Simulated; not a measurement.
**Al2H2 (singlet): wB97M-V, B2PLYP, RKS PBE0, RPA-PBE over a scan of the distance Al1–Al2, cc-pVDZ**

Aim: run Al2H2 (singlet) with these functionals over a scan of the distance Al1–Al2, and hold them against the top wave-function level at the same points.

The runs use an electronic-structure code, Gaussian basis; cc-pVDZ, all electrons in the functionals, frozen cores in the correlation of double hybrids and RPA.

The runs, in order: wB97M-V, B2PLYP, RKS PBE0, RPA-PBE, at 2.343 Å; 2.635 Å; 2.964 Å; 3.678 Å; 4.925 Å; 6.978 Å.

2 further runs of the same task are left out: 2 for a known fault of the program. Runs told in other sessions of the task aren't counted.

## Step 1: The geometry

The geometry derives from a PBE0/def2-TZVP stationary point (not a proven minimum). One bond is set to the value named and the two fragments are kept rigid.

4 atoms, charge 0, spin multiplicity 1.

Atoms are counted from 1 here; the program's logs count them from 0.

Bond lengths: Al1–Al2 2.635 Å, Al1–H3 1.622 Å, Al2–H4 1.622 Å. Angles: Al2–Al1–H3 120.2°, Al1–Al2–H4 120.2°.

Geometry (Å):

```
Al    0.0000   -0.1535    1.3084
Al    0.0000    0.1535   -1.3084
H     0.0000    1.1439    2.2825
H     0.0000   -1.1439   -2.2825
```

No dispersion term is added; wB97M-V holds VV10 nonlocal correlation.

The geometry shown and the zero of energy belong to the point 2.635 Å. The yardstick, RCCSDTQ, and other wave-function levels (R restricted, U unrestricted, valence and pair active spaces) come from earlier runs.

## Step 2: wB97M-V, 2.343 Å

in.yaml

```yaml
crystal:
  periodic: [false, false, false]
  atoms:
    - {symbol: Al, position_ang: [0.000000, -0.136508, 1.163520]}
    - {symbol: Al, position_ang: [0.000000, 0.136508, -1.163520]}
    - {symbol: H, position_ang: [0.000000, 1.160894, 2.137647]}
    - {symbol: H, position_ang: [0.000000, -1.160894, -2.137647]}
basis:
  gaussian: {orbitals: cc-pVDZ}
magnetization: {spin_polarized: true, initial_magnetization: 0}
hamiltonian: {xc: {name: wB97M-V}}
output: {forces: true, orbitals: {seedname: orbitals}}
```

On the command line:

```sh
> dft run in.yaml --threads 1 --pin off --events-out ev --progress --plain --max-ram 2816MiB --backend cpu
```

The program printed (excerpt; [...] marks lines left out):

```text
Functional definition: wB97M-V
  name "wB97M-V"
  cite "Mardirossian & Head-Gordon, J. Chem. Phys. 144, 214110 (2016) doi:10.1063/1.4952647"
  cite "Becke, J. Chem. Phys. 107, 8554 (1997) doi:10.1063/1.475007"
  cite "Vydrov & Van Voorhis, J. Chem. Phys. 133, 244103 (2010) doi:10.1063/1.3521275"
  # Of w^i u^j: cxij and so on, Table III.
[...]
  gx(w, u) = 1 - cx + cx01*u + cx10*w
  gss(w, u) = css00 + css04*u^4 + css10*w + css20*w^2 + css43*w^4*u^3
  gos(w, u) = cos00 + cos10*w + (cos20 + cos21*u)*w^2 + (cos60 + cos61*u)*w^6
[...]
      + integral(e_c_pw_mod_opposite_spin*gos(b97_w_opposite, b97_u_opposite)) + vv10(b, c)
448 factors; integrals over basis functions are off by at most 1.1e-3 eV
171 factors; integrals over basis functions are off by at most 1.3e-5 eV
[...]
mean field -13222.55448754 eV, -485.9199148479 hartree, gradient 3.6e-6 eV, S^2 0.000000; 3 other end points of the search recorded, 0 dependent functions left out
[...]
reference -13222.55453154 eV, -485.9199164646 hartree; 14, 14 occupied and 32, 32 virtual orbitals, 448 factors
Total energy: -13222.55453154 eV, -485.9199164646 hartree
Atom 0 at     0.000000    -0.136508     1.163520 Å, force    -0.000000    -0.029780     2.071179 eV/Å
Atom 1 at     0.000000     0.136508    -1.163520 Å, force     0.000000     0.029780    -2.071179 eV/Å
Atom 2 at     0.000000     1.160894     2.137647 Å, force     0.000000    -0.093342     0.041821 eV/Å
Atom 3 at     0.000000    -1.160894    -2.137647 Å, force    -0.000000     0.093342    -0.041821 eV/Å
Dipole moment:    -0.000000     0.000000     0.000000 e Å
```

It took 7.5 s on 1 thread of AMD EPYC 7R13, shared host; peak memory 0.26 GiB.

From the report: ⟨S²⟩ of the determinant 0.000 (pure singlet: 0.00).

## Step 3: wB97M-V, 2.635 Å

in.yaml

```yaml
crystal:
  periodic: [false, false, false]
  atoms:
    - {symbol: Al, position_ang: [0.000000, -0.153504, 1.308389]}
    - {symbol: Al, position_ang: [0.000000, 0.153504, -1.308389]}
    - {symbol: H, position_ang: [0.000000, 1.143898, 2.282516]}
    - {symbol: H, position_ang: [0.000000, -1.143898, -2.282516]}
basis:
  gaussian: {orbitals: cc-pVDZ}
magnetization: {spin_polarized: true, initial_magnetization: 0}
hamiltonian: {xc: {name: wB97M-V}}
output: {orbitals: {seedname: orbitals}}
```

Same command.

The program printed (excerpt; [...] marks lines left out):

```text
Functional definition: wB97M-V
  name "wB97M-V"
  cite "Mardirossian & Head-Gordon, J. Chem. Phys. 144, 214110 (2016) doi:10.1063/1.4952647"
  cite "Becke, J. Chem. Phys. 107, 8554 (1997) doi:10.1063/1.475007"
  cite "Vydrov & Van Voorhis, J. Chem. Phys. 133, 244103 (2010) doi:10.1063/1.3521275"
  # Of w^i u^j: cxij and so on, Table III.
[...]
  gx(w, u) = 1 - cx + cx01*u + cx10*w
[...]
448 factors; integrals over basis functions are off by at most 1.1e-3 eV
171 factors; integrals over basis functions are off by at most 1.4e-5 eV
[...]
mean field -13222.83122927 eV, -485.9300849189 hartree, gradient 3.5e-6 eV, S^2 0.000000; 2 other end points of the search recorded, 0 dependent functions left out
reference -13222.83127446 eV, -485.9300865793 hartree; 14, 14 occupied and 32, 32 virtual orbitals, 448 factors
Total energy: -13222.83127446 eV, -485.9300865793 hartree
```

Wall time 6 s (1 thread of AMD EPYC 7R13, shared host); peak memory 0.26 GiB.

From the report: ⟨S²⟩ of the determinant 0.000 (pure singlet: 0.00).

## Step 4: wB97M-V, 2.964 Å

in.yaml

```yaml
crystal:
  periodic: [false, false, false]
  atoms:
    - {symbol: Al, position_ang: [0.000000, -0.172688, 1.471904]}
    - {symbol: Al, position_ang: [0.000000, 0.172688, -1.471904]}
    - {symbol: H, position_ang: [0.000000, 1.124714, 2.446031]}
    - {symbol: H, position_ang: [0.000000, -1.124714, -2.446031]}
basis:
  gaussian: {orbitals: cc-pVDZ}
magnetization: {spin_polarized: true, initial_magnetization: 0}
hamiltonian: {xc: {name: wB97M-V}}
output: {orbitals: {seedname: orbitals}}
```

Same command.

The program printed (excerpt; [...] marks lines left out):

```text
Functional definition: wB97M-V
  name "wB97M-V"
  cite "Mardirossian & Head-Gordon, J. Chem. Phys. 144, 214110 (2016) doi:10.1063/1.4952647"
  cite "Becke, J. Chem. Phys. 107, 8554 (1997) doi:10.1063/1.475007"
  cite "Vydrov & Van Voorhis, J. Chem. Phys. 133, 244103 (2010) doi:10.1063/1.3521275"
  # Of w^i u^j: cxij and so on, Table III.
[...]
  gx(w, u) = 1 - cx + cx01*u + cx10*w
[...]
448 factors; integrals over basis functions are off by at most 1.1e-3 eV
171 factors; integrals over basis functions are off by at most 1.5e-5 eV
[...]
mean field -13222.76002159 eV, -485.9274680849 hartree, gradient 2.5e-5 eV, S^2 0.000000; 2 other end points of the search recorded, 0 dependent functions left out
reference -13222.76006803 eV, -485.9274697916 hartree; 14, 14 occupied and 32, 32 virtual orbitals, 448 factors
Total energy: -13222.76006803 eV, -485.9274697916 hartree
```

Run time: 5.5 s. Hardware: 1 thread of AMD EPYC 7R13, shared host; peak memory 0.26 GiB.

From the report: ⟨S²⟩ of the determinant 0.000 (pure singlet: 0.00).

From 2.635 Å: +1.6 kcal/mol.

## Step 5: wB97M-V, 3.678 Å

in.yaml

```yaml
crystal:
  periodic: [false, false, false]
  atoms:
    - {symbol: Al, position_ang: [0.000000, -0.214287, 1.826473]}
    - {symbol: Al, position_ang: [0.000000, 0.214287, -1.826473]}
    - {symbol: H, position_ang: [0.000000, 1.083115, 2.800600]}
    - {symbol: H, position_ang: [0.000000, -1.083115, -2.800600]}
basis:
  gaussian: {orbitals: cc-pVDZ}
magnetization: {spin_polarized: true, initial_magnetization: 0}
hamiltonian: {xc: {name: wB97M-V}}
output: {forces: true, orbitals: {seedname: orbitals}}
```

Same command.

The program printed (excerpt; [...] marks lines left out):

```text
Functional definition: wB97M-V
  name "wB97M-V"
  cite "Mardirossian & Head-Gordon, J. Chem. Phys. 144, 214110 (2016) doi:10.1063/1.4952647"
  cite "Becke, J. Chem. Phys. 107, 8554 (1997) doi:10.1063/1.475007"
  cite "Vydrov & Van Voorhis, J. Chem. Phys. 133, 244103 (2010) doi:10.1063/1.3521275"
  # Of w^i u^j: cxij and so on, Table III.
[...]
  gx(w, u) = 1 - cx + cx01*u + cx10*w
[...]
Total energy: -13222.49579677 eV, -485.9177580018 hartree
Atom 0 at     0.000000    -0.214287     1.826473 Å, force    -0.000000    -0.381162    -0.467289 eV/Å
Atom 1 at     0.000000     0.214287    -1.826473 Å, force     0.000000     0.381162     0.467289 eV/Å
Atom 2 at     0.000000     1.083115     2.800600 Å, force     0.000000     0.365290     0.209319 eV/Å
Atom 3 at     0.000000    -1.083115    -2.800600 Å, force    -0.000000    -0.365290    -0.209319 eV/Å
Dipole moment:     0.000000     0.000000     0.000000 e Å
```

It took 5.5 s on 1 thread of AMD EPYC 7R13, shared host; peak memory 0.25 GiB.

From the report: ⟨S²⟩ of the determinant 0.000 (pure singlet: 0.00).

From 2.635 Å: +7.7 kcal/mol.

## Step 6: wB97M-V, 4.925 Å

in.yaml

```yaml
crystal:
  periodic: [false, false, false]
  atoms:
    - {symbol: Al, position_ang: [0.000000, -0.286940, 2.445725]}
    - {symbol: Al, position_ang: [0.000000, 0.286940, -2.445725]}
    - {symbol: H, position_ang: [0.000000, 1.010462, 3.419852]}
    - {symbol: H, position_ang: [0.000000, -1.010462, -3.419852]}
basis:
  gaussian: {orbitals: cc-pVDZ}
magnetization: {spin_polarized: true, initial_magnetization: 0}
hamiltonian: {xc: {name: wB97M-V}}
output: {forces: true, orbitals: {seedname: orbitals}}
```

The command is unchanged.

The program printed (excerpt; [...] marks lines left out):

```text
Functional definition: wB97M-V
  name "wB97M-V"
  cite "Mardirossian & Head-Gordon, J. Chem. Phys. 144, 214110 (2016) doi:10.1063/1.4952647"
  cite "Becke, J. Chem. Phys. 107, 8554 (1997) doi:10.1063/1.475007"
  cite "Vydrov & Van Voorhis, J. Chem. Phys. 133, 244103 (2010) doi:10.1063/1.3521275"
  # Of w^i u^j: cxij and so on, Table III.
[...]
  gx(w, u) = 1 - cx + cx01*u + cx10*w
[...]
Total energy: -13222.33598822 eV, -485.9118851457 hartree
Atom 0 at     0.000000    -0.286940     2.445725 Å, force     0.000000    -0.389950    -0.361964 eV/Å
Atom 1 at     0.000000     0.286940    -2.445725 Å, force    -0.000000     0.389950     0.361964 eV/Å
Atom 2 at     0.000000     1.010462     3.419852 Å, force    -0.000000     0.399631     0.305911 eV/Å
Atom 3 at     0.000000    -1.010462    -3.419852 Å, force     0.000000    -0.399631    -0.305911 eV/Å
Dipole moment:    -0.000000     0.000000     0.000000 e Å
```

Wall time 4.7 s (1 thread of AMD EPYC 7R13, shared host); peak memory 0.26 GiB.

From the report: ⟨S²⟩ of the determinant 0.000 (pure singlet: 0.00).

From 2.635 Å: +11.4 kcal/mol.

## Step 7: wB97M-V, 6.978 Å

in.yaml

```yaml
crystal:
  periodic: [false, false, false]
  atoms:
    - {symbol: Al, position_ang: [0.000000, -0.406551, 3.465233]}
    - {symbol: Al, position_ang: [0.000000, 0.406551, -3.465233]}
    - {symbol: H, position_ang: [0.000000, 0.890851, 4.439360]}
    - {symbol: H, position_ang: [0.000000, -0.890851, -4.439360]}
basis:
  gaussian: {orbitals: cc-pVDZ}
magnetization: {spin_polarized: true, initial_magnetization: 0}
hamiltonian: {xc: {name: wB97M-V}}
output: {forces: true, orbitals: {seedname: orbitals}}
```

The command is unchanged.

The program printed (excerpt; [...] marks lines left out):

```text
Functional definition: wB97M-V
  name "wB97M-V"
  cite "Mardirossian & Head-Gordon, J. Chem. Phys. 144, 214110 (2016) doi:10.1063/1.4952647"
  cite "Becke, J. Chem. Phys. 107, 8554 (1997) doi:10.1063/1.475007"
  cite "Vydrov & Van Voorhis, J. Chem. Phys. 133, 244103 (2010) doi:10.1063/1.3521275"
  # Of w^i u^j: cxij and so on, Table III.
[...]
  gx(w, u) = 1 - cx + cx01*u + cx10*w
[...]
Total energy: -13222.29081404 eV, -485.9102250254 hartree
Atom 0 at     0.000000    -0.406551     3.465233 Å, force    -0.000000    -0.418038    -0.324419 eV/Å
Atom 1 at     0.000000     0.406551    -3.465233 Å, force    -0.000000     0.418038     0.324419 eV/Å
Atom 2 at     0.000000     0.890851     4.439360 Å, force     0.000000     0.419933     0.318515 eV/Å
Atom 3 at     0.000000    -0.890851    -4.439360 Å, force    -0.000000    -0.419933    -0.318515 eV/Å
Dipole moment:     0.000000     0.000000    -0.000000 e Å
```

It took 4.1 s on 1 thread of AMD EPYC 7R13, shared host; peak memory 0.25 GiB.

From the report: ⟨S²⟩ of the determinant 0.000 (pure singlet: 0.00).

From 2.635 Å: +12.5 kcal/mol.

## Step 8: B2PLYP, 2.343 Å

in.yaml

```yaml
crystal:
  periodic: [false, false, false]
  atoms:
    - {symbol: Al, position_ang: [0.000000, -0.136508, 1.163520]}
    - {symbol: Al, position_ang: [0.000000, 0.136508, -1.163520]}
    - {symbol: H, position_ang: [0.000000, 1.160894, 2.137647]}
    - {symbol: H, position_ang: [0.000000, -1.160894, -2.137647]}
basis:
  gaussian: {orbitals: cc-pVDZ}
magnetization: {spin_polarized: true, initial_magnetization: 0}
hamiltonian: {xc: {name: B2PLYP}}
correlation: {electrons: outside_noble_gas}
```

Same command.

The program printed (excerpt; [...] marks lines left out):

```text
Functional definition: B2PLYP
  name "B2PLYP"
  cite "Grimme, J. Chem. Phys. 124, 034108 (2006) doi:10.1063/1.2148954"
  cite "Becke, Phys. Rev. A 38, 3098 (1988) doi:10.1103/PhysRevA.38.3098"
  cite "Lee, Yang & Parr, Phys. Rev. B 37, 785 (1988) doi:10.1103/PhysRevB.37.785"
[...]
448 factors; integrals over basis functions are off by at most 1.1e-3 eV
[...]
mean field -13215.90807090 eV, -485.6756635412 hartree, gradient 1.3e-6 eV, S^2 0.361702; 9 other end points of the search recorded, 0 dependent functions left out
10 core orbitals not correlated: weight in the atoms' cores, before any rotation towards them, 1.000 or more for the frozen orbitals, at most 0.000 for the correlated occupied ones
reference -13215.90821270 eV, -485.6756687523 hartree; 4, 4 occupied and 32, 32 virtual orbitals, 448 factors
second order -3.97279795 eV of doubles, -0.00000000 eV of singles
Total energy: -13216.98086814 eV, -485.7150881128 hartree
```

Run time: 7.5 s. Hardware: 1 thread of AMD EPYC 7R13, shared host.

From the report: ⟨S²⟩ of the determinant 0.362 (pure singlet: 0.00).

## Step 9: B2PLYP, 2.635 Å

in.yaml

```yaml
crystal:
  periodic: [false, false, false]
  atoms:
    - {symbol: Al, position_ang: [0.000000, -0.153504, 1.308389]}
    - {symbol: Al, position_ang: [0.000000, 0.153504, -1.308389]}
    - {symbol: H, position_ang: [0.000000, 1.143898, 2.282516]}
    - {symbol: H, position_ang: [0.000000, -1.143898, -2.282516]}
basis:
  gaussian: {orbitals: cc-pVDZ}
magnetization: {spin_polarized: true, initial_magnetization: 0}
hamiltonian: {xc: {name: B2PLYP}}
correlation: {electrons: outside_noble_gas}
```

Same command.

The program printed (excerpt; [...] marks lines left out):

```text
Functional definition: B2PLYP
  name "B2PLYP"
  cite "Grimme, J. Chem. Phys. 124, 034108 (2006) doi:10.1063/1.2148954"
  cite "Becke, Phys. Rev. A 38, 3098 (1988) doi:10.1103/PhysRevA.38.3098"
  cite "Lee, Yang & Parr, Phys. Rev. B 37, 785 (1988) doi:10.1103/PhysRevB.37.785"
[...]
448 factors; integrals over basis functions are off by at most 1.1e-3 eV
[...]
mean field -13216.23351124 eV, -485.6876232531 hartree, gradient 6.9e-6 eV, S^2 0.319694; 10 other end points of the search recorded, 0 dependent functions left out
10 core orbitals not correlated: weight in the atoms' cores, before any rotation towards them, 1.000 or more for the frozen orbitals, at most 0.000 for the correlated occupied ones
reference -13216.23365685 eV, -485.6876286042 hartree; 4, 4 occupied and 32, 32 virtual orbitals, 448 factors
second order -3.79900447 eV of doubles, -0.00000000 eV of singles
Total energy: -13217.25938805 eV, -485.7253235308 hartree
```

Wall time 4.5 s (1 thread of AMD EPYC 7R13, shared host).

From the report: ⟨S²⟩ of the determinant 0.320 (pure singlet: 0.00).

## Step 10: B2PLYP, 2.964 Å

in.yaml

```yaml
crystal:
  periodic: [false, false, false]
  atoms:
    - {symbol: Al, position_ang: [0.000000, -0.172688, 1.471904]}
    - {symbol: Al, position_ang: [0.000000, 0.172688, -1.471904]}
    - {symbol: H, position_ang: [0.000000, 1.124714, 2.446031]}
    - {symbol: H, position_ang: [0.000000, -1.124714, -2.446031]}
basis:
  gaussian: {orbitals: cc-pVDZ}
magnetization: {spin_polarized: true, initial_magnetization: 0}
hamiltonian: {xc: {name: B2PLYP}}
correlation: {electrons: outside_noble_gas}
```

Same command.

The program printed (excerpt; [...] marks lines left out):

```text
Functional definition: B2PLYP
  name "B2PLYP"
  cite "Grimme, J. Chem. Phys. 124, 034108 (2006) doi:10.1063/1.2148954"
  cite "Becke, Phys. Rev. A 38, 3098 (1988) doi:10.1103/PhysRevA.38.3098"
  cite "Lee, Yang & Parr, Phys. Rev. B 37, 785 (1988) doi:10.1103/PhysRevB.37.785"
[...]
448 factors; integrals over basis functions are off by at most 1.1e-3 eV
[...]
mean field -13216.14971334 eV, -485.6845437373 hartree, gradient 2.7e-6 eV, S^2 0.217754; 8 other end points of the search recorded, 0 dependent functions left out
10 core orbitals not correlated: weight in the atoms' cores, before any rotation towards them, 1.000 or more for the frozen orbitals, at most 0.000 for the correlated occupied ones
reference -13216.14986296 eV, -485.6845492355 hartree; 4, 4 occupied and 32, 32 virtual orbitals, 448 factors
second order -3.82099390 eV of doubles, -0.00000000 eV of singles
Total energy: -13217.18153131 eV, -485.7224623482 hartree
```

Wall time 3.3 s (1 thread of AMD EPYC 7R13, shared host).

From the report: ⟨S²⟩ of the determinant 0.218 (pure singlet: 0.00).

From 2.635 Å: +1.8 kcal/mol.

## Step 11: B2PLYP, 3.678 Å

in.yaml

```yaml
crystal:
  periodic: [false, false, false]
  atoms:
    - {symbol: Al, position_ang: [0.000000, -0.214287, 1.826473]}
    - {symbol: Al, position_ang: [0.000000, 0.214287, -1.826473]}
    - {symbol: H, position_ang: [0.000000, 1.083115, 2.800600]}
    - {symbol: H, position_ang: [0.000000, -1.083115, -2.800600]}
basis:
  gaussian: {orbitals: cc-pVDZ}
magnetization: {spin_polarized: true, initial_magnetization: 0}
hamiltonian: {xc: {name: B2PLYP}}
correlation: {electrons: outside_noble_gas}
```

Same command.

The program printed (excerpt; [...] marks lines left out):

```text
Functional definition: B2PLYP
  name "B2PLYP"
  cite "Grimme, J. Chem. Phys. 124, 034108 (2006) doi:10.1063/1.2148954"
  cite "Becke, Phys. Rev. A 38, 3098 (1988) doi:10.1103/PhysRevA.38.3098"
  cite "Lee, Yang & Parr, Phys. Rev. B 37, 785 (1988) doi:10.1103/PhysRevB.37.785"
[...]
448 factors; integrals over basis functions are off by at most 1.2e-3 eV
[...]
mean field -13215.86816730 eV, -485.6741971113 hartree, gradient 6.7e-6 eV, S^2 0.000000; 6 other end points of the search recorded, 0 dependent functions left out
10 core orbitals not correlated: weight in the atoms' cores, before any rotation towards them, 1.000 or more for the frozen orbitals, at most 0.000 for the correlated occupied ones
reference -13215.86832442 eV, -485.6742028851 hartree; 4, 4 occupied and 32, 32 virtual orbitals, 448 factors
second order -3.78128470 eV of doubles, -0.00000000 eV of singles
Total energy: -13216.88927129 eV, -485.7117219905 hartree
```

It took 2 s on 1 thread of AMD EPYC 7R13, shared host.

From the report: ⟨S²⟩ of the determinant 0.000 (pure singlet: 0.00).

From 2.635 Å: +8.5 kcal/mol.

## Step 12: B2PLYP, 4.925 Å

in.yaml

```yaml
crystal:
  periodic: [false, false, false]
  atoms:
    - {symbol: Al, position_ang: [0.000000, -0.286940, 2.445725]}
    - {symbol: Al, position_ang: [0.000000, 0.286940, -2.445725]}
    - {symbol: H, position_ang: [0.000000, 1.010462, 3.419852]}
    - {symbol: H, position_ang: [0.000000, -1.010462, -3.419852]}
basis:
  gaussian: {orbitals: cc-pVDZ}
magnetization: {spin_polarized: true, initial_magnetization: 0}
hamiltonian: {xc: {name: B2PLYP}}
correlation: {electrons: outside_noble_gas}
```

Same command.

The program printed (excerpt; [...] marks lines left out):

```text
Functional definition: B2PLYP
  name "B2PLYP"
  cite "Grimme, J. Chem. Phys. 124, 034108 (2006) doi:10.1063/1.2148954"
  cite "Becke, Phys. Rev. A 38, 3098 (1988) doi:10.1103/PhysRevA.38.3098"
  cite "Lee, Yang & Parr, Phys. Rev. B 37, 785 (1988) doi:10.1103/PhysRevB.37.785"
[...]
448 factors; integrals over basis functions are off by at most 1.2e-3 eV
[...]
mean field -13215.73596345 eV, -485.6693387093 hartree, gradient 5.3e-6 eV, S^2 0.000000; 6 other end points of the search recorded, 0 dependent functions left out
10 core orbitals not correlated: weight in the atoms' cores, before any rotation towards them, 1.000 or more for the frozen orbitals, at most 0.000 for the correlated occupied ones
reference -13215.73613509 eV, -485.6693450169 hartree; 4, 4 occupied and 32, 32 virtual orbitals, 448 factors
second order -3.66389658 eV of doubles, -0.00000000 eV of singles
Total energy: -13216.72538717 eV, -485.7056993602 hartree
```

Run time: 1.7 s. Hardware: 1 thread of AMD EPYC 7R13, shared host.

From the report: ⟨S²⟩ of the determinant 0.000 (pure singlet: 0.00).

From 2.635 Å: +12.3 kcal/mol.

## Step 13: B2PLYP, 6.978 Å

in.yaml

```yaml
crystal:
  periodic: [false, false, false]
  atoms:
    - {symbol: Al, position_ang: [0.000000, -0.406551, 3.465233]}
    - {symbol: Al, position_ang: [0.000000, 0.406551, -3.465233]}
    - {symbol: H, position_ang: [0.000000, 0.890851, 4.439360]}
    - {symbol: H, position_ang: [0.000000, -0.890851, -4.439360]}
basis:
  gaussian: {orbitals: cc-pVDZ}
magnetization: {spin_polarized: true, initial_magnetization: 0}
hamiltonian: {xc: {name: B2PLYP}}
correlation: {electrons: outside_noble_gas}
```

Same command.

The program printed (excerpt; [...] marks lines left out):

```text
Functional definition: B2PLYP
  name "B2PLYP"
  cite "Grimme, J. Chem. Phys. 124, 034108 (2006) doi:10.1063/1.2148954"
  cite "Becke, Phys. Rev. A 38, 3098 (1988) doi:10.1103/PhysRevA.38.3098"
  cite "Lee, Yang & Parr, Phys. Rev. B 37, 785 (1988) doi:10.1103/PhysRevB.37.785"
[...]
448 factors; integrals over basis functions are off by at most 1.2e-3 eV
[...]
mean field -13215.71063435 eV, -485.6684078821 hartree, gradient 6.2e-6 eV, S^2 0.000000; 4 other end points of the search recorded, 0 dependent functions left out
10 core orbitals not correlated: weight in the atoms' cores, before any rotation towards them, 1.000 or more for the frozen orbitals, at most 0.000 for the correlated occupied ones
reference -13215.71082329 eV, -485.6684148253 hartree; 4, 4 occupied and 32, 32 virtual orbitals, 448 factors
second order -3.64515879 eV of doubles, -0.00000000 eV of singles
Total energy: -13216.69501616 eV, -485.7045832463 hartree
```

Wall time 1.3 s (1 thread of AMD EPYC 7R13, shared host).

From the report: ⟨S²⟩ of the determinant 0.000 (pure singlet: 0.00).

From 2.635 Å: +13.0 kcal/mol.

(Part 1 of 2 ends here.)
